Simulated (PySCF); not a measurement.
Calculation: PBE0-D4/def2-TZVP in PySCF 2.14.0.

```python
import json, numpy as np
from pyscf import gto, dft
from fastk import lowrank_exchange
atoms = """
C      0.002120    -0.032666    -0.042469
O     -0.015791     1.313930     0.107661
H      0.936692    -0.411716    -0.481640
H     -0.043723    -0.442864     0.985886
H     -0.879299    -0.426683    -0.569439
"""
def scf(charge, spin, dm0=None):
    mol = gto.M(atom=atoms, basis='def2-tzvp', ecp={}, charge=charge, spin=spin, verbose=4, max_memory=3780)
    mf = dft.KS(mol, xc='pbe0').density_fit(auxbasis="def2-universal-jkfit")
    mf.disp = 'd4'
    mf.grids.level = 3
    mf.conv_tol = 1e-8
    mf.max_cycle = 60
    mf.kernel(dm0)
    if not mf.converged:
        mf = mf.newton().run(mf.mo_coeff, mf.mo_occ).undo_soscf()
    return mf
mf = scf(0, 1)
lowrank_exchange(mf)  # same exchange matrices as the stock routine, built faster for response steps
mo, _, stable, _ = mf.stability(return_status=True)
if not stable:
    mf.kernel(mf.make_rdm1(mo, mf.mo_occ))
e, occ = np.ravel(mf.mo_energy), np.ravel(mf.mo_occ)
ev = 27.211386245988
occupied, empty = np.sort(e[occ > 0]) * ev, np.sort(e[occ == 0]) * ev
print("highest occupied levels (eV):", np.round(occupied[-6:], 3))
print("lowest empty levels (eV):", np.round(empty[:6], 3))
res = dict(converged=bool(mf.converged), energy=mf.e_tot, dispersion=float(mf.get_dispersion()) if mf.do_disp() else 0.0, nlc=bool(mf.do_nlc()), nao=mf.mol.nao, cycles=mf.cycles,
           occupied=occupied[-8:].tolist(), empty=empty[:8].tolist(), dipole=mf.dip_moment().tolist(), s2=float(mf.spin_square()[0]),
           mulliken=mf.mulliken_pop(verbose=3)[1].tolist(), meta_lowdin=mf.mulliken_meta(verbose=3)[1].tolist())
res["spin_pop"] = mf.mulliken_spin_pop(verbose=3)[1].tolist()
json.dump(res, open("result.json", "w"))
```

Output (fastk is a local helper that only speeds up exchange builds; the second block of atomic charges is the meta-Löwdin one):

```
nuclear repulsion = 34.5443121028993
number of shells = 34
number of NR pGTOs = 116
number of NR cGTOs = 80
basis = def2-tzvp
ecp = {}

******** <class 'pyscf.df.df_jk.DFUKS'> ********
method = DFUKS
initial guess = minao
damping factor = 0
level_shift factor = 0
DIIS = <class 'pyscf.scf.diis.CDIIS'>
diis_start_cycle = 1
diis_space = 8
diis_damp = 0
SCF conv_tol = 1e-08
SCF conv_tol_grad = None
SCF max_cycles = 60
direct_scf = False
number electrons alpha = 9  beta = 8
XC library pyscf.dft.libxc version 7.1.2
    S. Lehtola, C. Steigemann, M. J. T. Oliveira, and M. A. L. Marques,  SoftwareX 7, 1–5 (2018)
XC functionals = pbe0
    C. Adamo and V. Barone,  J. Chem. Phys. 110, 6158 (1999)
    M. Ernzerhof and G. E. Scuseria,  J. Chem. Phys. 110, 5029 (1999)
radial grids:
    Treutler-Ahlrichs [JCP 102, 346 (1995); DOI:10.1063/1.469408] (M4) radial grids

becke partition: Becke, JCP 88, 2547 (1988); DOI:10.1063/1.454033
grids dens level: 3
symmetrized grids: False
small_rho_cutoff = 0
tot grids = 57624
******** <class 'pyscf.df.df.DF'> ********
auxbasis = def2-universal-jkfit
Calc dispersion correction with DFTD4.
Parameters: xc=pbe0, atm=True
init E= -114.957850167898
  alpha nocc = 9  HOMO = -0.325475299858434  LUMO = 0.0384120276445614
  beta  nocc = 8  HOMO = -0.336077918954963  LUMO = -0.325475299858434

WARN: HOMO -0.325475299858434 >= LUMO -0.325475299858434

cycle= 1 E= -114.884528483306  delta_E= 0.0733  |g|= 0.393  |ddm|= 1.04
  alpha nocc = 9  HOMO = -0.151495252796778  LUMO = 0.0399719600301758
  beta  nocc = 8  HOMO = -0.13763842307538  LUMO = -0.0392788983221806
  HOMO = -0.137638423075  LUMO = -0.0392788983222  gap/eV = 2.67650
cycle= 2 E= -114.784602604088  delta_E= 0.0999  |g|= 0.677  |ddm|= 0.777
  alpha nocc = 9  HOMO = -0.287383099079239  LUMO = 0.0567945550405753
  beta  nocc = 8  HOMO = -0.271021901562793  LUMO = -0.143231924004819
  HOMO = -0.271021901563  LUMO = -0.143231924005  gap/eV = 3.47734
cycle= 3 E= -114.966721899935  delta_E= -0.182  |g|= 0.0545  |ddm|= 0.537
  alpha nocc = 9  HOMO = -0.303915062012173  LUMO = 0.0593006947349117
  beta  nocc = 8  HOMO = -0.285226442110204  LUMO = -0.13300877877429
  HOMO = -0.28522644211  LUMO = -0.133008778774  gap/eV = 4.14205
cycle= 4 E= -114.968780855645  delta_E= -0.00206  |g|= 0.0217  |ddm|= 0.0702
  alpha nocc = 9  HOMO = -0.30187026244333  LUMO = 0.0610693509546216
  beta  nocc = 8  HOMO = -0.28238767436553  LUMO = -0.126163968093021
  HOMO = -0.282387674366  LUMO = -0.126163968093  gap/eV = 4.25106
cycle= 5 E= -114.96906316587  delta_E= -0.000282  |g|= 0.00902  |ddm|= 0.0186
  alpha nocc = 9  HOMO = -0.304146468177301  LUMO = 0.0602987217036244
  beta  nocc = 8  HOMO = -0.284143165566697  LUMO = -0.126743469502465
  HOMO = -0.284143165567  LUMO = -0.126743469502  gap/eV = 4.28306
cycle= 6 E= -114.969116305343  delta_E= -5.31e-05  |g|= 0.00173  |ddm|= 0.00813
  alpha nocc = 9  HOMO = -0.304151954746469  LUMO = 0.0604830391278348
  beta  nocc = 8  HOMO = -0.28393950864039  LUMO = -0.126435311512072
  HOMO = -0.28393950864  LUMO = -0.126435311512  gap/eV = 4.28591
cycle= 7 E= -114.9691185954  delta_E= -2.29e-06  |g|= 0.00047  |ddm|= 0.00191
  alpha nocc = 9  HOMO = -0.304234363753988  LUMO = 0.0604917911353802
  beta  nocc = 8  HOMO = -0.283959748249107  LUMO = -0.126490741074587
  HOMO = -0.283959748249  LUMO = -0.126490741075  gap/eV = 4.28495
cycle= 8 E= -114.969118757355  delta_E= -1.62e-07  |g|= 0.000139  |ddm|= 0.000484
  alpha nocc = 9  HOMO = -0.304256162030239  LUMO = 0.060493298985179
  beta  nocc = 8  HOMO = -0.28395720718418  LUMO = -0.126483301757006
  HOMO = -0.283957207184  LUMO = -0.126483301757  gap/eV = 4.28508
cycle= 9 E= -114.969118775519  delta_E= -1.82e-08  |g|= 3.49e-05  |ddm|= 0.000189
  alpha nocc = 9  HOMO = -0.304257327644908  LUMO = 0.0604894457329763
  beta  nocc = 8  HOMO = -0.283954857687082  LUMO = -0.126484364065572
  HOMO = -0.283954857687  LUMO = -0.126484364066  gap/eV = 4.28499
cycle= 10 E= -114.969118777153  delta_E= -1.63e-09  |g|= 1.12e-05  |ddm|= 5.32e-05
  alpha nocc = 9  HOMO = -0.304258501894381  LUMO = 0.0604902232016826
  beta  nocc = 8  HOMO = -0.283956280721089  LUMO = -0.126485175688
  HOMO = -0.283956280721  LUMO = -0.126485175688  gap/eV = 4.28501
Extra cycle  E= -114.969118777372  delta_E= -2.19e-10  |g|= 8.59e-06  |ddm|= 1.79e-05
converged SCF energy = -114.969118777372  <S^2> = 0.75409725  2S+1 = 2.0040931
uhf_internal: lowest eigs of H = [0.0121067  0.32726113 0.49279317]
<class 'pyscf.df.df_jk.DFUKS'> wavefunction is stable in the internal stability analysis
highest occupied levels (eV): [-12.46  -12.358 -11.87   -9.503  -8.279  -7.727]
lowest empty levels (eV): [-3.442  1.552  1.646  2.71   2.887  3.194]
Calc dispersion correction with DFTD4.
Parameters: xc=pbe0, atm=True
Dipole moment(X, Y, Z, Debye):  0.01703, -2.01757,  0.00263
 ** Mulliken atomic charges   ( Nelec_alpha | Nelec_beta ) **
charge of  0C =     -0.19179  (     3.06981      3.12198 )
charge of  1O =     -0.22341  (     4.55983      3.66358 )
charge of  2H =      0.12558  (     0.44795      0.42647 )
charge of  3H =      0.16424  (     0.47459      0.36118 )
charge of  4H =      0.12538  (     0.44782      0.42680 )
 ** Mulliken pop alpha/beta on meta-lowdin orthogonal AOs **
 ** Mulliken atomic charges   ( Nelec_alpha | Nelec_beta ) **
charge of  0C =     -0.11911  (     3.04003      3.07908 )
charge of  1O =     -0.26623  (     4.58562      3.68061 )
charge of  2H =      0.11337  (     0.45271      0.43392 )
charge of  3H =      0.15880  (     0.46901      0.37219 )
charge of  4H =      0.11317  (     0.45263      0.43421 )
 ** Mulliken Spin Density (per atom)  **
spin density of  0 C =     -0.05216
spin density of  1 O =      0.89626
spin density of  2 H =      0.02148
spin density of  3 H =      0.11341
spin density of  4 H =      0.02102
```

Cost: around 27 core-seconds (rough).
